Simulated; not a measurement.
# CHClFN: single points with varied inputs

Aim: run CHClFN under a spread of inputs, and see what each costs and gives.

Computed with an electronic-structure code, Gaussian basis. Level: the settings change from run to run.

## 1. The geometry

An earlier PBE0-D4 in a triple-zeta def2 set relaxation fixed the geometry.

SMILES `N=C(F)Cl`, 5 atoms, charge 0, spin multiplicity 1.

Atoms are counted from 1 here; the program's logs count them from 0.

Bond lengths: N1–C2 1.237 Å, N1–H5 1.013 Å, C2–F3 1.314 Å, C2–Cl4 1.729 Å. Angles: C2–N1–H5 112.7°, N1–C2–F3 121.4°, N1–C2–Cl4 128.7°, F3–C2–Cl4 110.0°.

## 2. wB97X-V/def2-mTZVP

Options: unrestricted orbitals, atoms shaken by 0.03 Å, a grid of angular degree 47.

in.yaml

```yaml
crystal:
  periodic: [false, false, false]
  atoms:
    - {symbol: N, position_ang: [0.399482, 0.987900, 0.273209]}
    - {symbol: C, position_ang: [0.151303, -0.277573, 0.151267]}
    - {symbol: F, position_ang: [0.833160, -1.138528, 0.805558]}
    - {symbol: Cl, position_ang: [-0.972331, -1.018163, -0.991771]}
    - {symbol: H, position_ang: [-0.252968, 1.461159, -0.320542]}
basis:
  gaussian: {orbitals: def2-mTZVP, final_grid: {core_spheres: 20, valence_spheres: 16, degree: 47}}
magnetization: {spin_polarized: true, initial_magnetization: 0}
hamiltonian: {xc: {name: wB97X-V}}
```

Launch:

```console
> dft run in.yaml --threads 2 --pin off --events-out ev --progress --plain --max-ram 4352MiB
```

Output:

```text
Functional definition: wB97X-V
  name "wB97X-V"
  cite "Mardirossian & Head-Gordon, Phys. Chem. Chem. Phys. 16, 9904 (2014) doi:10.1039/C3CP54374A"
  cite "Becke, J. Chem. Phys. 107, 8554 (1997) doi:10.1063/1.475007"
  cite "Vydrov & Van Voorhis, J. Chem. Phys. 133, 244103 (2010) doi:10.1063/1.3521275"
  parameter omega = 0.3/bohr
  parameter cx = 0.167
  parameter cx1 = 0.603
  parameter cx2 = 1.194
  parameter css0 = 0.556
  parameter css1 = -0.257
  parameter cos0 = 1.219
  parameter cos1 = -1.850
  parameter b = 6.0
  parameter c = 0.01
  exchange = spin_sum(e_x_unif_sr(omega)*poly(b97_u_x, 1 - cx, cx1, cx2)) + cx*exact_x_sr(omega) + exact_x_lr(omega)
  correlation = spin_sum(e_c_pw_same_spin*poly(b97_u_same, css0, css1))
      + integral(e_c_pw_opposite_spin*poly(b97_u_opposite, cos0, cos1)) + vv10(b, c)
698 factors; integrals over basis functions are off by at most 9.9e-4 eV
165 factors; integrals over basis functions are off by at most 6.6e-6 eV
mean field evaluation 1: about -17775.2826 eV, gradient 3.7e1 eV
mean field evaluation 2: about -17771.8793 eV, gradient 4.8e1 eV
mean field evaluation 4: about -17780.3779 eV, gradient 2.0e0 eV
mean field evaluation 8: about -17780.5162 eV, gradient 1.7e-1 eV
mean field evaluation 16: about -17780.5165 eV, gradient 2.9e-4 eV
mean field -17780.51652051 eV, -653.4219300616 hartree, gradient 3.6e-5 eV, S^2 0.000000; 0 other end points of the search recorded, 0 dependent functions left out
reference -17780.51651924 eV, -653.4219300151 hartree; 20, 20 occupied and 62, 62 virtual orbitals, 698 factors
Total energy: -17780.51651924 eV, -653.4219300151 hartree
```

Run time: 4.1 s. Hardware: 2 threads of Arm Neoverse V2, shared host.

⟨S²⟩ 0.000.

## 3. B3LYP5/aug-cc-pVDZ

Options: charge -1, multiplicity 2, the search for lower states set to full.

in.yaml

```yaml
crystal:
  periodic: [false, false, false]
  atoms:
    - {symbol: N, position_ang: [0.321103, 0.940468, 0.274413]}
    - {symbol: C, position_ang: [0.137869, -0.274598, 0.128466]}
    - {symbol: F, position_ang: [0.810342, -1.157366, 0.832102]}
    - {symbol: Cl, position_ang: [-0.953469, -1.081683, -0.943190]}
    - {symbol: H, position_ang: [-0.266045, 1.499578, -0.333292]}
basis:
  gaussian: {orbitals: aug-cc-pVDZ}
total_charge: -1
magnetization: {spin_polarized: true, initial_magnetization: 1}
hamiltonian: {xc: {name: B3LYP5}}
scf: {lower_state_search: full}
```

Same command.

Output, cut to the lines that bear on the results:

```text
Functional definition: B3LYP5
  name "B3LYP5"
  cite "Stephens, Devlin, Chabalowski & Frisch, J. Phys. Chem. 98, 11623 (1994) doi:10.1021/j100096a001"
  cite "Becke, Phys. Rev. A 38, 3098 (1988) doi:10.1103/PhysRevA.38.3098"
  cite "Lee, Yang & Parr, Phys. Rev. B 37, 785 (1988) doi:10.1103/PhysRevB.37.785"
  cite "Vosko, Wilk & Nusair, Can. J. Phys. 58, 1200 (1980) doi:10.1139/p80-159"
[...]
1052 factors; their error is unknown
[...]
mean field -17778.68373947 eV, -653.3545766008 hartree, gradient 1.2e-5 eV, S^2 0.750036; 10 other end points of the search recorded, 0 dependent functions left out
reference -17778.68392670 eV, -653.3545834815 hartree; 21, 20 occupied and 84, 85 virtual orbitals, 1052 factors
Total energy: -17778.68392670 eV, -653.3545834815 hartree
```

Wall time 9 s (2 threads of Arm Neoverse V2, shared host); peak memory 0.32 GiB.

⟨S²⟩ 0.750.

## 4. PBE0-DH/def2-TZVP

Options: a point charge of 0.50 e beside it.

Changes to in.yaml since step 3:

```diff
@@ -9,6 +9,4 @@
 basis:
-  gaussian: {orbitals: aug-cc-pVDZ}
-total_charge: -1
-magnetization: {spin_polarized: true, initial_magnetization: 1}
-hamiltonian: {xc: {name: B3LYP5}}
-scf: {lower_state_search: full}
+  gaussian: {orbitals: def2-TZVP, point_charges: [{charge: 0.50, position_ang: [4.773, -0.651, 0.383]}]}
+hamiltonian: {xc: {name: PBE0-DH}}
+output: {forces: true}
```

The command is unchanged.

Output, cut to the lines that bear on the results:

```text
Functional definition: PBE0-DH
  name "PBE0-DH"
  cite "Brémond & Adamo, J. Chem. Phys. 135, 024106 (2011) doi:10.1063/1.3604569"
  cite "Perdew, Burke & Ernzerhof, Phys. Rev. Lett. 77, 3865 (1996) doi:10.1103/PhysRevLett.77.3865"
[...]
879 factors; integrals over basis functions are off by at most 9.8e-4 eV
[...]
mean field -17771.46904871 eV, -653.0894416056 hartree, gradient 8.8e-6 eV, S^2 0.000000; 0 other end points of the search recorded, 0 dependent functions left out
8 core orbitals not correlated: weight in the atoms' cores, before any rotation towards them, 1.000 or more for the frozen orbitals, at most 0.000 for the correlated occupied ones
reference -17771.46906160 eV, -653.0894420793 hartree; 12, 12 occupied and 116, 116 virtual orbitals, 879 factors
second order -26.15135306 eV of doubles, -0.00000000 eV of singles
[...]
Total energy: -17774.73798073 eV, -653.2095726417 hartree
Atom 0 at     0.321103     0.940468     0.274413 Å, force     0.031914    -0.239402    -0.085929 eV/Å
Atom 1 at     0.137869    -0.274598     0.128466 Å, force    -0.321798     0.037512    -0.213604 eV/Å
Atom 2 at     0.810342    -1.157366     0.832102 Å, force     0.025257     0.116898    -0.056132 eV/Å
Atom 3 at    -0.953469    -1.081683    -0.943190 Å, force     0.233566     0.162425     0.239053 eV/Å
Atom 4 at    -0.266045     1.499578    -0.333292 Å, force     0.065055    -0.090814     0.097776 eV/Å
Dipole moment:    -0.339109     0.054529    -0.288763 e Å
```

It took 5.5 s on 2 threads of Arm Neoverse V2, shared host; peak memory 0.31 GiB.

Largest force 0.388 eV/Å, dipole 2.16 D.

## 5. wB97M-V/6-31G*

Set apart from the defaults: high accuracy, the search for lower states set to full.

Changes to in.yaml since step 4:

```diff
@@ -9,4 +9,6 @@
 basis:
-  gaussian: {orbitals: def2-TZVP, point_charges: [{charge: 0.50, position_ang: [4.773, -0.651, 0.383]}]}
-hamiltonian: {xc: {name: PBE0-DH}}
+  gaussian: {orbitals: "6-31G*"}
+hamiltonian: {xc: {name: wB97M-V}}
+accuracy: high
+scf: {lower_state_search: full}
 output: {forces: true}
```

Same command.

Output, cut to the lines that bear on the results:

```text
Functional definition: wB97M-V
  name "wB97M-V"
  cite "Mardirossian & Head-Gordon, J. Chem. Phys. 144, 214110 (2016) doi:10.1063/1.4952647"
  cite "Becke, J. Chem. Phys. 107, 8554 (1997) doi:10.1063/1.475007"
  cite "Vydrov & Van Voorhis, J. Chem. Phys. 133, 244103 (2010) doi:10.1063/1.3521275"
  # Of w^i u^j: cxij and so on, Table III.
[...]
  gx(w, u) = 1 - cx + cx01*u + cx10*w
  gss(w, u) = css00 + css04*u^4 + css10*w + css20*w^2 + css43*w^4*u^3
  gos(w, u) = cos00 + cos10*w + (cos20 + cos21*u)*w^2 + (cos60 + cos61*u)*w^6
[...]
      + integral(e_c_pw_mod_opposite_spin*gos(b97_w_opposite, b97_u_opposite)) + vv10(b, c)
1387 factors; integrals over basis functions are off by at most 3.4e-9 eV
253 factors; integrals over basis functions are off by at most 1.5e-9 eV
[...]
mean field -17779.46921616 eV, -653.3834423367 hartree, gradient 6.6e-8 eV, S^2 0.000000; 0 other end points of the search recorded, 0 dependent functions left out
[...]
reference -17779.46921856 eV, -653.3834424250 hartree; 20, 20 occupied and 46, 46 virtual orbitals, 1387 factors
Total energy: -17779.46921856 eV, -653.3834424250 hartree
Atom 0 at     0.321103     0.940468     0.274413 Å, force     0.171315     0.492267     0.157072 eV/Å
Atom 1 at     0.137869    -0.274598     0.128466 Å, force     0.034436    -0.054197     0.035702 eV/Å
Atom 2 at     0.810342    -1.157366     0.832102 Å, force     0.205984    -0.299209     0.216609 eV/Å
Atom 3 at    -0.953469    -1.081683    -0.943190 Å, force    -0.310216    -0.220390    -0.304706 eV/Å
Atom 4 at    -0.266045     1.499578    -0.333292 Å, force    -0.101520     0.081528    -0.104677 eV/Å
Dipole moment:    -0.232646     0.059190    -0.235680 e Å
```

Wall time 21 s (2 threads of Arm Neoverse V2, shared host); peak memory 0.36 GiB.

Largest force 0.544 eV/Å, dipole 1.62 D.

## 6. PBE0-DH/aug-cc-pVTZ

Changes to in.yaml since step 5:

```diff
@@ -9,6 +9,3 @@
 basis:
-  gaussian: {orbitals: "6-31G*"}
-hamiltonian: {xc: {name: wB97M-V}}
-accuracy: high
-scf: {lower_state_search: full}
-output: {forces: true}
+  gaussian: {orbitals: aug-cc-pVTZ}
+hamiltonian: {xc: {name: PBE0-DH}}
```

Same command.

Output, cut to the lines that bear on the results:

```text
Functional definition: PBE0-DH
  name "PBE0-DH"
  cite "Brémond & Adamo, J. Chem. Phys. 135, 024106 (2011) doi:10.1063/1.3604569"
  cite "Perdew, Burke & Ernzerhof, Phys. Rev. Lett. 77, 3865 (1996) doi:10.1103/PhysRevLett.77.3865"
[...]
1255 factors; integrals over basis functions are off by at most 8.8e-4 eV
[...]
mean field -17771.43156275 eV, -653.0880640221 hartree, gradient 3.7e-6 eV, S^2 0.000000; 0 other end points of the search recorded, 0 dependent functions left out
8 core orbitals not correlated: weight in the atoms' cores, before any rotation towards them, 1.000 or more for the frozen orbitals, at most 0.000 for the correlated occupied ones
reference -17771.43158864 eV, -653.0880649734 hartree; 12, 12 occupied and 191, 191 virtual orbitals, 1255 factors
second order -26.94884366 eV of doubles, -0.00000000 eV of singles
Total energy: -17774.80019409 eV, -653.2118589406 hartree
```

Run time: 5.5 s. Hardware: 2 threads of Arm Neoverse V2, shared host; peak memory 0.51 GiB.

## 7. r2SCANh/ANO-RCC-VTZP

Options: the search for lower states set to off.

Changes to in.yaml since step 6:

```diff
@@ -9,3 +9,4 @@
 basis:
-  gaussian: {orbitals: aug-cc-pVTZ}
-hamiltonian: {xc: {name: PBE0-DH}}
+  gaussian: {orbitals: ANO-RCC-VTZP}
+hamiltonian: {xc: {name: r2SCANh}}
+scf: {lower_state_search: off}
```

Launched as before.

Output, cut to the lines that bear on the results:

```text
Functional definition: r2SCANh
  name "r2SCANh"
  cite "Bursch, Neugebauer, Ehlert & Grimme, J. Chem. Phys. 156, 134105 (2022) doi:10.1063/5.0086040"
  cite "Furness, Kaplan, Ning, Perdew & Sun, J. Phys. Chem. Lett. 11, 8208 (2020) doi:10.1021/acs.jpclett.0c02405"
  cite "Furness, Kaplan, Ning, Perdew & Sun, J. Phys. Chem. Lett. 11, 9248 (2020) doi:10.1021/acs.jpclett.0c03077"
  parent r2scan
[...]
1041 factors; their error is unknown
[...]
mean field -17823.81403621 eV, -655.0130844156 hartree, gradient 3.6e-6 eV, S^2 0.000000; 0 other end points of the search recorded, 0 dependent functions left out
reference -17823.81405179 eV, -655.0130849883 hartree; 20, 20 occupied and 118, 118 virtual orbitals, 1041 factors
Total energy: -17823.81405179 eV, -655.0130849883 hartree
Relativity: scalar
Checks for a lower state left out: stability, starts, cluster_reference, orbital_swaps, neighbouring_geometries, increment
```

Run time: 2.9 s. Hardware: 2 threads of Arm Neoverse V2, shared host; peak memory 0.3 GiB.

## 8. wB97X/x2c-TZVPPall

Set apart from the defaults: multiplicity 3, atoms shaken by 0.08 Å, finite nuclei, high accuracy.

in.yaml

```yaml
crystal:
  periodic: [false, false, false]
  atoms:
    - {symbol: N, position_ang: [0.388189, 0.969745, 0.196215]}
    - {symbol: C, position_ang: [0.199372, -0.269977, 0.137086]}
    - {symbol: F, position_ang: [0.674510, -1.160838, 0.868587]}
    - {symbol: Cl, position_ang: [-0.983781, -1.094373, -0.979116]}
    - {symbol: H, position_ang: [-0.142747, 1.608687, -0.416443]}
basis:
  gaussian: {orbitals: x2c-TZVPPall, nuclear_model: gaussian}
magnetization: {spin_polarized: true, initial_magnetization: 2}
hamiltonian: {xc: {name: wB97X}}
accuracy: high
output: {forces: true}
```

The command is unchanged.

Output, cut to the lines that bear on the results:

```text
Functional definition: wB97X
  name "wB97X"
  cite "Chai & Head-Gordon, J. Chem. Phys. 128, 084106 (2008) doi:10.1063/1.2834918"
  cite "Becke, J. Chem. Phys. 107, 8554 (1997) doi:10.1063/1.475007"
[...]
  # The coefficients of nought are those of the uniform gas.
[...]
      + exact_x_lr(omega)
[...]
      + integral(e_c_pw_opposite_spin*poly(b97_u_opposite, 1, cos1, cos2, cos3, cos4))
2450 factors; integrals over basis functions are off by at most 5.9e-9 eV
305 factors; integrals over basis functions are off by at most 1.5e-9 eV
[...]
mean field -17820.14560477 eV, -654.8782720469 hartree, gradient 2.3e-8 eV, S^2 2.009886; 2 other end points of the search recorded, 0 dependent functions left out
[...]
reference -17820.14560283 eV, -654.8782719755 hartree; 21, 19 occupied and 128, 130 virtual orbitals, 2450 factors
Total energy: -17820.14560283 eV, -654.8782719755 hartree
Relativity: scalar
Atom 0 at     0.388189     0.969745     0.196215 Å, force     1.736061    11.009855     0.577932 eV/Å
Atom 1 at     0.199372    -0.269977     0.137086 Å, force    -4.728351    -9.277272    -5.803899 eV/Å
Atom 2 at     0.674510    -1.160838     0.868587 Å, force     2.072377    -2.067953     3.676407 eV/Å
Atom 3 at    -0.983781    -1.094373    -0.979116 Å, force     0.769210     1.220554     0.771913 eV/Å
Atom 4 at    -0.142747     1.608687    -0.416443 Å, force     0.150703    -0.885184     0.777647 eV/Å
Dipole moment:    -0.111786     0.306329    -0.078324 e Å
```

Wall time 76 s (2 threads of Arm Neoverse V2, shared host); peak memory 1.1 GiB.

Largest force 11.921 eV/Å, dipole 1.61 D, ⟨S²⟩ 2.010.

## 9. B97/def2-TZVP

Set apart from the defaults: a point charge of 1.00 e beside it.

in.yaml

```yaml
crystal:
  periodic: [false, false, false]
  atoms:
    - {symbol: N, position_ang: [0.321103, 0.940468, 0.274413]}
    - {symbol: C, position_ang: [0.137869, -0.274598, 0.128466]}
    - {symbol: F, position_ang: [0.810342, -1.157366, 0.832102]}
    - {symbol: Cl, position_ang: [-0.953469, -1.081683, -0.943190]}
    - {symbol: H, position_ang: [-0.266045, 1.499578, -0.333292]}
basis:
  gaussian: {orbitals: def2-TZVP, point_charges: [{charge: 1.00, position_ang: [5.722, -0.398, 0.700]}]}
hamiltonian: {xc: {name: B97}}
```

Same command.

Output, cut to the lines that bear on the results:

```text
Functional definition: B97
  name "B97"
  cite "Becke, J. Chem. Phys. 107, 8554 (1997) doi:10.1063/1.475007"
[...]
      + integral(e_c_pw_opposite_spin*poly(b97_u_opposite, cos0, cos1, cos2))
798 factors; their error is unknown
[...]
mean field -17781.57799639 eV, -653.4609385807 hartree, gradient 4.0e-5 eV, S^2 0.000000; 0 other end points of the search recorded, 0 dependent functions left out
reference -17781.57801259 eV, -653.4609391763 hartree; 20, 20 occupied and 116, 116 virtual orbitals, 798 factors
Total energy: -17781.57801259 eV, -653.4609391763 hartree
```

It took 2.7 s on 2 threads of Arm Neoverse V2, shared host.

## 10. wB97/def2-TZVPD

Set apart from the defaults: multiplicity 3, atoms shaken by 0.08 Å.

in.yaml

```yaml
crystal:
  periodic: [false, false, false]
  atoms:
    - {symbol: N, position_ang: [0.389048, 1.029021, 0.312921]}
    - {symbol: C, position_ang: [0.092279, -0.195808, 0.137638]}
    - {symbol: F, position_ang: [0.907315, -1.305489, 0.847103]}
    - {symbol: Cl, position_ang: [-0.857473, -0.981668, -0.979148]}
    - {symbol: H, position_ang: [-0.303128, 1.665952, -0.319296]}
basis:
  gaussian: {orbitals: def2-TZVPD}
magnetization: {spin_polarized: true, initial_magnetization: 2}
hamiltonian: {xc: {name: wB97}}
output: {forces: true}
```

Same command.

Output, cut to the lines that bear on the results:

```text
Functional definition: wB97
  name "wB97"
  cite "Chai & Head-Gordon, J. Chem. Phys. 128, 084106 (2008) doi:10.1063/1.2834918"
  cite "Becke, J. Chem. Phys. 107, 8554 (1997) doi:10.1063/1.475007"
[...]
  # The coefficients of nought are those of the uniform gas.
[...]
      + integral(e_c_pw_opposite_spin*poly(b97_u_opposite, 1, cos1, cos2, cos3, cos4))
881 factors; their error is unknown
308 factors; integrals over basis functions are off by at most 4.0e-5 eV
[...]
mean field -17778.20332810 eV, -653.3369218086 hartree, gradient 2.8e-5 eV, S^2 2.010633; 2 other end points of the search recorded, 0 dependent functions left out
[...]
reference -17778.20331706 eV, -653.3369214030 hartree; 21, 19 occupied and 148, 150 virtual orbitals, 881 factors
Total energy: -17778.20331706 eV, -653.3369214030 hartree
Atom 0 at     0.389048     1.029021     0.312921 Å, force     0.805151    10.310704    -1.481112 eV/Å
Atom 1 at     0.092279    -0.195808     0.137638 Å, force    -1.805714   -12.409410     1.489097 eV/Å
Atom 2 at     0.907315    -1.305489     0.847103 Å, force    -1.442971     3.476212    -1.716932 eV/Å
Atom 3 at    -0.857473    -0.981668    -0.979148 Å, force     0.361210     0.464464    -0.499960 eV/Å
Atom 4 at    -0.303128     1.665952    -0.319296 Å, force     2.082324    -1.841970     2.208908 eV/Å
Dipole moment:    -0.415777     0.382740    -0.366136 e Å
```

It took 22 s on 2 threads of Arm Neoverse V2, shared host; peak memory 0.51 GiB.

Largest force 12.628 eV/Å, dipole 3.23 D, ⟨S²⟩ 2.011.

## 11. The runs in one table

| level | charge | multiplicity | geometry | functions | energy (eV) | time |
| --- | --- | --- | --- | --- | --- | --- |
| wB97X-V/def2-mTZVP | 0 | 1 | shaken | 82 | -17780.517 | 4.1 s |
| B3LYP5/aug-cc-pVDZ | -1 | 2 | relaxed | 105 | -17778.684 | 9 s |
| PBE0-DH/def2-TZVP | 0 | 1 | relaxed, point charge | 136 | -17774.738 | 5.5 s |
| wB97M-V/6-31G* | 0 | 1 | relaxed | 66 | -17779.469 | 21 s |
| PBE0-DH/aug-cc-pVTZ | 0 | 1 | relaxed | 211 | -17774.800 | 5.5 s |
| r2SCANh/ANO-RCC-VTZP | 0 | 1 | relaxed | 138 | -17823.814 | 2.9 s |
| wB97X/x2c-TZVPPall | 0 | 3 | shaken | 149 | -17820.146 | 76 s |
| B97/def2-TZVP | 0 | 1 | relaxed, point charge | 136 | -17781.578 | 2.7 s |
| wB97/def2-TZVPD | 0 | 3 | shaken | 169 | -17778.203 | 22 s |

## 12. What came out

| quantity | value |
| --- | --- |
| runs | 9 |
| quickest | B97/def2-TZVP, 2.7 s |
| slowest | wB97X/x2c-TZVPPall, 76 s |
| spread of total energies, same state and geometry | 49.0 eV |

Run time spans a factor of 29, from B97/def2-TZVP to wB97X/x2c-TZVPPall. The jobs differ in tasks and options as well as level. The totals spread over 49 eV; they can't be compared across methods or bases. Some of these runs are scalar-relativistic and others not, which shifts the totals of all-electron atoms past neon by eV; core potentials, where a basis has them, take the core out of the total altogether. At the PBE0-D4/def2-TZVP geometry and in the same state, runs without warnings or point charges leave forces up to 0.54 eV/Å (wB97M-V/6-31G*).
